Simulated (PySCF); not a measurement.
Method: PBE-D3(BJ)/def2-TZVP // PBE0-D4/def2-TZVP in PySCF 2.14.0.

```python
import json, numpy as np
from pyscf import gto, dft
from fastk import lowrank_exchange
atoms = """
C     -0.435270    -0.045280    -0.111520
O      0.845340    -0.446780     0.085340
H     -1.169400    -0.811770     0.088550
H     -0.679750     1.006660    -0.020990
H      1.439070     0.297160    -0.041380
"""
def scf(charge, spin, dm0=None):
    mol = gto.M(atom=atoms, basis='def2-tzvp', ecp={}, charge=charge, spin=spin, verbose=4, max_memory=5040)
    mf = dft.KS(mol, xc='pbe').density_fit(auxbasis="def2-universal-jkfit")
    mf.disp = 'd3bj'
    mf.grids.level = 3
    mf.conv_tol = 1e-8
    mf.max_cycle = 60
    mf.kernel(dm0)
    if not mf.converged:
        mf = mf.newton().run(mf.mo_coeff, mf.mo_occ).undo_soscf()
    return mf
mf = scf(0, 1)
lowrank_exchange(mf)  # same exchange matrices as the stock routine, built faster for response steps
mo, _, stable, _ = mf.stability(return_status=True)
if not stable:
    mf.kernel(mf.make_rdm1(mo, mf.mo_occ))
e, occ = np.ravel(mf.mo_energy), np.ravel(mf.mo_occ)
ev = 27.211386245988
occupied, empty = np.sort(e[occ > 0]) * ev, np.sort(e[occ == 0]) * ev
print("highest occupied levels (eV):", np.round(occupied[-6:], 3))
print("lowest empty levels (eV):", np.round(empty[:6], 3))
res = dict(converged=bool(mf.converged), energy=mf.e_tot, dispersion=float(mf.get_dispersion()) if mf.do_disp() else 0.0, nlc=bool(mf.do_nlc()), nao=mf.mol.nao, cycles=mf.cycles,
           occupied=occupied[-8:].tolist(), empty=empty[:8].tolist(), dipole=mf.dip_moment().tolist(), s2=float(mf.spin_square()[0]),
           mulliken=mf.mulliken_pop(verbose=3)[1].tolist(), meta_lowdin=mf.mulliken_meta(verbose=3)[1].tolist())
res["spin_pop"] = mf.mulliken_spin_pop(verbose=3)[1].tolist()
json.dump(res, open("result.json", "w"))
```

Output (fastk is a local helper that only speeds up exchange builds; the second block of atomic charges is the meta-Löwdin one):

```
nuclear repulsion = 35.447721754938
number of shells = 34
number of NR pGTOs = 116
number of NR cGTOs = 80
basis = def2-tzvp
ecp = {}

******** <class 'pyscf.df.df_jk.DFUKS'> ********
method = DFUKS
initial guess = minao
damping factor = 0
level_shift factor = 0
DIIS = <class 'pyscf.scf.diis.CDIIS'>
diis_start_cycle = 1
diis_space = 8
diis_damp = 0
SCF conv_tol = 1e-08
SCF conv_tol_grad = None
SCF max_cycles = 60
direct_scf = False
number electrons alpha = 9  beta = 8
XC library pyscf.dft.libxc version 7.1.2
    S. Lehtola, C. Steigemann, M. J. T. Oliveira, and M. A. L. Marques,  SoftwareX 7, 1–5 (2018)
XC functionals = pbe
    J. P. Perdew, K. Burke, and M. Ernzerhof,  Phys. Rev. Lett. 77, 3865 (1996)
    J. P. Perdew, K. Burke, and M. Ernzerhof,  Phys. Rev. Lett. 78, 1396 (1997)
    J. P. Perdew, K. Burke, and M. Ernzerhof,  Phys. Rev. Lett. 77, 3865 (1996)
    J. P. Perdew, K. Burke, and M. Ernzerhof,  Phys. Rev. Lett. 78, 1396 (1997)
radial grids:
    Treutler-Ahlrichs [JCP 102, 346 (1995); DOI:10.1063/1.469408] (M4) radial grids

becke partition: Becke, JCP 88, 2547 (1988); DOI:10.1063/1.454033
grids dens level: 3
symmetrized grids: False
small_rho_cutoff = 0
tot grids = 57624
Calc dispersion correction with DFTD3.
Parameters: xc=pbe, version=d3bj, atm=False
init E= -115.051286970288
  alpha nocc = 9  HOMO = -0.172200844991938  LUMO = -0.0116714820701631
  beta  nocc = 8  HOMO = -0.394221354049797  LUMO = -0.172200844991941

WARN: HOMO -0.172200844991938 >= LUMO -0.172200844991941

cycle= 1 E= -114.905064502582  delta_E= 0.146  |g|= 0.437  |ddm|=  1.1
  alpha nocc = 9  HOMO = -0.0437469528396086  LUMO = 0.0328083298365556
  beta  nocc = 8  HOMO = -0.174985814966224  LUMO = 0.00526242503167751
  HOMO = -0.0437469528396  LUMO = 0.00526242503168  gap/eV = 1.33361
cycle= 2 E= -114.673159636156  delta_E= 0.232  |g|= 0.893  |ddm|= 0.903
  alpha nocc = 9  HOMO = -0.120509680947944  LUMO = -0.00064600427656103
  beta  nocc = 8  HOMO = -0.29991597903506  LUMO = -0.0560181593341795
  HOMO = -0.120509680948  LUMO = -0.0560181593342  gap/eV = 1.75490
cycle= 3 E= -114.969436148182  delta_E= -0.296  |g|= 0.108  |ddm|= 0.675
  alpha nocc = 9  HOMO = -0.141966544798034  LUMO = 0.00278917069756091
  beta  nocc = 8  HOMO = -0.307603651915958  LUMO = -0.0738489467180798
  HOMO = -0.141966544798  LUMO = -0.0738489467181  gap/eV = 1.85357
cycle= 4 E= -114.974212922131  delta_E= -0.00478  |g|= 0.0384  |ddm|= 0.0889
  alpha nocc = 9  HOMO = -0.134289485253191  LUMO = 0.00464883719868681
  beta  nocc = 8  HOMO = -0.301848685853781  LUMO = -0.0644362856858365
  HOMO = -0.134289485253  LUMO = -0.0644362856858  gap/eV = 1.90080
cycle= 5 E= -114.974924384657  delta_E= -0.000711  |g|= 0.00657  |ddm|= 0.0323
  alpha nocc = 9  HOMO = -0.13504168672263  LUMO = 0.00395531895050993
  beta  nocc = 8  HOMO = -0.302106997389156  LUMO = -0.0643104394513401
  HOMO = -0.135041686723  LUMO = -0.0643104394513  gap/eV = 1.92470
cycle= 6 E= -114.974944690163  delta_E= -2.03e-05  |g|= 0.000776  |ddm|= 0.00531
  alpha nocc = 9  HOMO = -0.135026980911988  LUMO = 0.00407363120802628
  beta  nocc = 8  HOMO = -0.302027336365757  LUMO = -0.0640391524570489
  HOMO = -0.135026980912  LUMO = -0.064039152457  gap/eV = 1.93168
cycle= 7 E= -114.974945102692  delta_E= -4.13e-07  |g|= 0.00035  |ddm|= 0.00104
  alpha nocc = 9  HOMO = -0.135069928745637  LUMO = 0.00405344018012244
  beta  nocc = 8  HOMO = -0.302038739298919  LUMO = -0.0640282498743439
  HOMO = -0.135069928746  LUMO = -0.0640282498743  gap/eV = 1.93314
cycle= 8 E= -114.974945172406  delta_E= -6.97e-08  |g|= 8.07e-05  |ddm|= 0.000373
  alpha nocc = 9  HOMO = -0.135066678512306  LUMO = 0.00406481387875246
  beta  nocc = 8  HOMO = -0.302028103159472  LUMO = -0.0640152858175256
  HOMO = -0.135066678512  LUMO = -0.0640152858175  gap/eV = 1.93341
cycle= 9 E= -114.974945176306  delta_E= -3.9e-09  |g|= 1.26e-05  |ddm|= 8.65e-05
  alpha nocc = 9  HOMO = -0.13506653450149  LUMO = 0.00406274649386518
  beta  nocc = 8  HOMO = -0.302028907616549  LUMO = -0.0640156041065225
  HOMO = -0.135066534501  LUMO = -0.0640156041065  gap/eV = 1.93339
Extra cycle  E= -114.974945176367  delta_E= -6.14e-11  |g|= 1.11e-05  |ddm|= 1.81e-05
converged SCF energy = -114.974945176367  <S^2> = 0.75293798  2S+1 = 2.0029358
uhf_internal: lowest eigs of H = [0.51950642 0.53592174 0.56641335]
<class 'pyscf.df.df_jk.DFUKS'> wavefunction is stable in the internal stability analysis
highest occupied levels (eV): [-10.817  -9.549  -8.773  -8.468  -8.219  -3.675]
lowest empty levels (eV): [-1.742  0.034  0.111  1.619  1.888  2.698]
Calc dispersion correction with DFTD3.
Parameters: xc=pbe, version=d3bj, atm=False
Dipole moment(X, Y, Z, Debye):  0.50053,  1.41352,  0.13486
 ** Mulliken atomic charges   ( Nelec_alpha | Nelec_beta ) **
charge of  0C =     -0.22230  (     3.56561      2.65669 )
charge of  1O =     -0.32809  (     4.24076      4.08732 )
charge of  2H =      0.12550  (     0.42185      0.45264 )
charge of  3H =      0.11350  (     0.42950      0.45700 )
charge of  4H =      0.31139  (     0.34227      0.34634 )
 ** Mulliken pop alpha/beta on meta-lowdin orthogonal AOs **
 ** Mulliken atomic charges   ( Nelec_alpha | Nelec_beta ) **
charge of  0C =     -0.17657  (     3.52051      2.65606 )
charge of  1O =     -0.41195  (     4.29430      4.11765 )
charge of  2H =      0.12905  (     0.42547      0.44548 )
charge of  3H =      0.10807  (     0.43735      0.45458 )
charge of  4H =      0.35140  (     0.32237      0.32623 )
 ** Mulliken Spin Density (per atom)  **
spin density of  0 C =      0.90892
spin density of  1 O =      0.15344
spin density of  2 H =     -0.03079
spin density of  3 H =     -0.02751
spin density of  4 H =     -0.00407
```

Cost: very roughly 100 core-seconds.
